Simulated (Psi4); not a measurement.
# HSE06/6-31G(d) (spherical functions) run of C3H6S (propylene sulfide)

Aim: the vertical ionisation energy of C3H6S (propylene sulfide) at HSE06/6-31G* (spherical functions), from 2 runs. 

The results are computed with Psi4 1.11.

1 further run of the same task is left out (set aside as unsound or not needed).

**Experimental background.**

NIST CCCBDB quotes, for the gas: dipole moment 1.95 D.

The runs below are set against these values where they give the same quantity.

### Step 1. The structure to begin with

C3H6S: 10 atoms, total charge 0, spin state singlet. SMILES: `CC1CS1`. The coordinates come from a PBE0-D4/def2-TZVP relaxation.

Bond lengths: C1–C2 1.500 Å, C2–C3 1.478 Å, C2–S4 1.812 Å, C3–S4 1.804 Å, C1–H5 1.092 Å, C1–H6 1.092 Å, C1–H7 1.095 Å, C2–H8 1.087 Å, C3–H9 1.085 Å, C3–H10 1.084 Å. Some angles: C1–C2–C3 120.3°, C1–C2–S4 118.6°, C3–C2–S4 65.6°, C2–C3–S4 66.2°, C2–S4–C3 48.2°, C1–C2–H8 115.2°, C3–C2–H8 115.5°, S4–C2–H8 112.5°, C2–C1–H5 111.2°, C2–C1–H6 110.6°.

### Step 2. Energy and forces at HSE06/6-31G(d) (spherical functions)

Contents of calc.py:

```python
import psi4

psi4.set_memory('2200 MB')
psi4.set_num_threads(1)
psi4.set_output_file('c3h6s.out', False)

geom = psi4.geometry("""
0 1
C     -0.771860     0.975470     0.157190
C      0.084710    -0.040410    -0.537730
C      0.907840    -0.984260     0.246900
S     -0.485520    -1.759240    -0.597550
H     -1.605710     1.286790    -0.474650
H     -1.181030     0.564280     1.081900
H     -0.181470     1.864830     0.400890
H      0.518080     0.286930    -1.478850
H      0.825740    -0.939040     1.328110
H      1.889220    -1.255360    -0.126220
symmetry c1
""")

psi4.set_options({
    'basis': '6-31G*',
    'puream': True,
    'e_convergence': 1e-09,
    'd_convergence': 1e-08,
    'scf_type': 'pk',
    'dft_radial_points': 99,
    'dft_spherical_points': 590,
})

energy_value, wavefunction = psi4.gradient('hse06', molecule=geom, return_wfn=True)
psi4.oeprop(wavefunction, 'WIBERG_LOWDIN_INDICES', 'LOWDIN_CHARGES', 'MULLIKEN_CHARGES')
print('gradient / Eh bohr^-1')
print(energy_value.np.round(6))
print(f'energy = {wavefunction.energy():.10f} Eh')
for k, v in sorted(psi4.core.scalar_variables().items()):
    print(f'{k:45s} {v:18.10f}')
```

Started as:

```bash
python calc.py
```

c3h6s.out, cut to the lines that bear on the results:

```text
[...]
  Running in c1 symmetry.
[...]
  Nuclear repulsion =  161.000948939061118
[...]
  Multiplicity = 1
[...]
  Nalpha       = 20
  Nbeta        = 20
[...]
    Number of basis functions: 72
[...]
   @RKS iter   1:  -515.57154370045851   -2.06783e-02   9.41456e-03 ADIIS/DIIS
[...]
   @RKS iter  12:  -515.82455192289581   -1.89630e-10   1.25442e-09 DIIS
[...]
    Orbital Energies [Eh]
    ---------------------
    Doubly Occupied:
       1A    -88.993415     2A    -10.260035     3A    -10.249335
       4A    -10.211942     5A     -7.969905     6A     -5.905960
       7A     -5.902666     8A     -5.895053     9A     -0.883526
      10A     -0.732083    11A     -0.618954    12A     -0.582883
      13A     -0.489910    14A     -0.444017    15A     -0.419053
      16A     -0.392124    17A     -0.368048    18A     -0.310203
      19A     -0.296633    20A     -0.217934
[...]
  @RKS Final Energy:  -515.82455192289581
   => Energetics <=
    Nuclear Repulsion Energy =            161.0009489390611179
    One-Electron Energy =               -1027.0553363790761523
    Two-Electron Energy =                 384.1532623951535470
    DFT Exchange-Correlation Energy =     -33.9234268780343058
    Empirical Dispersion Energy =           0.0000000000000000
    VV10 Nonlocal Energy =                  0.0000000000000000
    Total Energy =                       -515.8245519228958074
[...]
 Multipole Moments:
 ------------------------------------------------------------------------------------
     Multipole            Electronic (a.u.)      Nuclear  (a.u.)        Total (a.u.)
 ------------------------------------------------------------------------------------
 L = 1.  Multiply by 2.5417464519 to convert [e a0] to [Debye]
 Dipole X            :         -0.7505689            1.1980457            0.4474768
 Dipole Y            :         -5.1319368            5.8491614            0.7172246
 Dipole Z            :         -1.9591210            2.1944892            0.2353682
 Magnitude           :                                                    0.8775220
[...]
  -Total Gradient:
     Atom            X                  Y                   Z
    ------   -----------------  -----------------  -----------------
       1        0.000317239442    -0.001234390113    -0.000454146495
       2       -0.001255389287    -0.002006628286     0.001206019693
       3       -0.001686460693    -0.000764321863    -0.001222049598
       4        0.004814524624     0.006450386704     0.002164620707
       5        0.001561963463    -0.000544049549     0.000969471380
       6        0.000896578109     0.000446480964    -0.001677386991
       7       -0.000921636506    -0.001488204440    -0.000474693662
       8       -0.000860340150    -0.001150563826     0.001572544725
       9       -0.000538842395     0.000004211647    -0.002311912862
      10       -0.002322735754     0.000289083037     0.000230742163
[...]
  Mulliken Charges: (a.u.)
   Center  Symbol    Alpha    Beta     Spin     Total
       1     C     3.25709  3.25709  0.00000 -0.51417
       2     C     3.12307  3.12307  0.00000 -0.24614
       3     C     3.22270  3.22270  0.00000 -0.44541
       4     S     7.99879  7.99879  0.00000  0.00241
       5     H     0.40427  0.40427  0.00000  0.19147
       6     H     0.40486  0.40486  0.00000  0.19028
       7     H     0.40926  0.40926  0.00000  0.18148
       8     H     0.39382  0.39382  0.00000  0.21236
       9     H     0.39384  0.39384  0.00000  0.21231
      10     H     0.39230  0.39230  0.00000  0.21541
[...]
```

The script printed:

```text
gradient / Eh bohr^-1
[[ 3.170e-04 -1.234e-03 -4.540e-04]
 [-1.255e-03 -2.007e-03  1.206e-03]
 [-1.686e-03 -7.640e-04 -1.222e-03]
 [ 4.815e-03  6.450e-03  2.165e-03]
 [ 1.562e-03 -5.440e-04  9.690e-04]
 [ 8.970e-04  4.460e-04 -1.677e-03]
 [-9.220e-04 -1.488e-03 -4.750e-04]
 [-8.600e-04 -1.151e-03  1.573e-03]
 [-5.390e-04  4.000e-06 -2.312e-03]
 [-2.323e-03  2.890e-04  2.310e-04]]
energy = -515.8245519229 Eh
CURRENT ENERGY                                   -515.8245519229
CURRENT REFERENCE ENERGY                         -515.8245519229
DD SOLVATION ENERGY                                 0.0000000000
DFT FUNCTIONAL TOTAL ENERGY                      -515.8245519229
DFT TOTAL ENERGY                                 -515.8245519229
DFT VV10 ENERGY                                     0.0000000000
DFT XC ENERGY                                     -33.9234268780
GRID ELECTRONS ALPHA                               19.9999982055
GRID ELECTRONS BETA                                19.9999982055
GRID ELECTRONS TOTAL                               39.9999964110
NUCLEAR REPULSION ENERGY                          161.0009489391
ONE-ELECTRON ENERGY                             -1027.0553363791
PCM POLARIZATION ENERGY                             0.0000000000
PE ENERGY                                           0.0000000000
SCF ITERATION ENERGY                             -515.8245519229
SCF ITERATIONS                                     12.0000000000
SCF TOTAL ENERGY                                 -515.8245519229
TWO-ELECTRON ENERGY                               384.1532623952
XC GRID RADIAL POINTS                              99.0000000000
XC GRID SPHERICAL POINTS                          590.0000000000
XC GRID TOTAL POINTS                           547359.0000000000
```

Run time: 37 s. Hardware: 1 thread of AMD EPYC 9R45 (Zen 5), shared host; peak memory 1.3 GiB.

### Step 3. The doublet cation: a single-point energy at UHSE06/6-31G(d) (spherical functions)

Contents of c3h6s.in:

```
memory 2.2 GB

molecule {
  1 2
  C
  C 1 r2
  C 2 r3 1 a3
  S 3 r4 2 a4 1 d4
  H 1 r5 2 a5 3 d5
  H 1 r6 5 a6 2 d6
  H 1 r7 5 a7 6 d7
  H 2 r8 3 a8 4 d8
  H 3 r9 2 a9 8 d9
  H 3 r10 9 a10 2 d10

  r2 = 1.499546
  r3 = 1.47785
  a3 = 120.31696
  r4 = 1.804201
  a4 = 66.15199
  d4 = 110.0621
  r5 = 1.091535
  a5 = 111.18224
  d5 = -155.52241
  r6 = 1.091598
  a6 = 108.14644
  d6 = -121.58094
  r7 = 1.094948
  a7 = 108.00361
  d7 = -117.39216
  r8 = 1.086585
  a8 = 115.47438
  d8 = -104.44193
  r9 = 1.085265
  a9 = 117.39978
  d9 = 148.38839
  r10 = 1.084353
  a10 = 114.94147
  d10 = 146.99818
  symmetry c1
}

set basis 6-31G*
set reference uks
set puream true
set e_convergence 1e-09
set d_convergence 1e-08
set scf_type pk
set dft_radial_points 99
set dft_spherical_points 590
set maxiter 100

e_tot = energy("hse06")
```

Started as:

```bash
psi4 -n 1 c3h6s.in c3h6s.out
```

c3h6s.out, cut to the lines that bear on the results:

```text
[...]
  Running in c1 symmetry.
[...]
  Nuclear repulsion =  161.000944724794380
[...]
  Multiplicity = 2
[...]
  Nalpha       = 20
  Nbeta        = 19
[...]
    Number of basis functions: 72
[...]
   @UKS iter   1:  -515.25764752313103    2.93218e-01   9.35706e-03 DIIS/ADIIS
[...]
   @UKS iter  15:  -515.50480586474077    1.83036e-11   7.01857e-09 DIIS
[...]
   @S^2 Observed:                7.547710950E-01
[...]
    Orbital Energies [Eh]
    ---------------------
    Alpha Occupied:
       1A    -89.333923     2A    -10.497237     3A    -10.487395
       4A    -10.405211     5A     -8.307063     6A     -6.247497
       7A     -6.237977     8A     -6.234140     9A     -1.155381
      10A     -0.951295    11A     -0.887000    12A     -0.814519
      13A     -0.730898    14A     -0.682688    15A     -0.626140
      16A     -0.609286    17A     -0.587546    18A     -0.560380
      19A     -0.550235    20A     -0.537193
    Alpha Virtual:
      21A     -0.242162    22A     -0.193134    23A     -0.103185
      24A     -0.082821    25A     -0.055920    26A     -0.031578
[...]
  @UKS Final Energy:  -515.50480586474077
   => Energetics <=
    Nuclear Repulsion Energy =            161.0009447247943797
    One-Electron Energy =               -1016.6859245386074235
    Two-Electron Energy =                 373.8500681296474113
    DFT Exchange-Correlation Energy =     -33.6698941805751417
    Empirical Dispersion Energy =           0.0000000000000000
    VV10 Nonlocal Energy =                  0.0000000000000000
    Total Energy =                       -515.5048058647407743
[...]
 Multipole Moments:
 ------------------------------------------------------------------------------------
     Multipole            Electronic (a.u.)      Nuclear  (a.u.)        Total (a.u.)
 ------------------------------------------------------------------------------------
 L = 1.  Multiply by 2.5417464519 to convert [e a0] to [Debye]
 Dipole X            :          4.3267517           -4.6819861           -0.3552345
 Dipole Y            :          0.1501487           -0.3068471           -0.1566983
 Dipole Z            :          4.4926286           -4.2951871            0.1974414
 Magnitude           :                                                    0.4355789
[...]
```

Wall time 50 s (1 thread of AMD EPYC 9R45 (Zen 5), shared host); peak memory 1.3 GiB.

### Step 4. Results

Level: HSE06/6-31G* (spherical functions).

| quantity | value |
| --- | --- |
| singlet C3H6S: total energy | -515.82455 Eh |
| singlet C3H6S: dipole moment | 2.23 D |
| singlet C3H6S: HOMO energy | -5.93 eV |
| singlet C3H6S: LUMO energy | 0.26 eV |
| singlet C3H6S: HOMO–LUMO gap | 6.19 eV |
| singlet C3H6S: largest force on an atom | 0.429 eV/Å |
| doublet cation: total energy | -515.50481 Eh |
| doublet cation: HOMO energy (highest over α and β) | -14.55 eV |
| doublet cation: LUMO energy (lowest over α and β) | -11.36 eV |
| doublet cation: ⟨S²⟩ | 0.755 |
| vertical ionisation energy (to the doublet cation) | 8.701 eV |

Removing an electron at fixed nuclei costs 8.70 eV (201 kcal/mol). The largest force (singlet C3H6S) is 0.43 eV/Å: the shape isn't a stationary point for this species at this level. −ε(HOMO) before ionisation, 5.93 eV, is 2.77 eV below this ionisation energy. Mulliken charges (singlet C3H6S) run from -0.51 on C1 to +0.22 on H10; they depend strongly on the basis. At HSE06/6-31G*: The measured dipole moment is 1.95 D (NIST CCCBDB); the computed value is 0.28 D (14 %) too high.
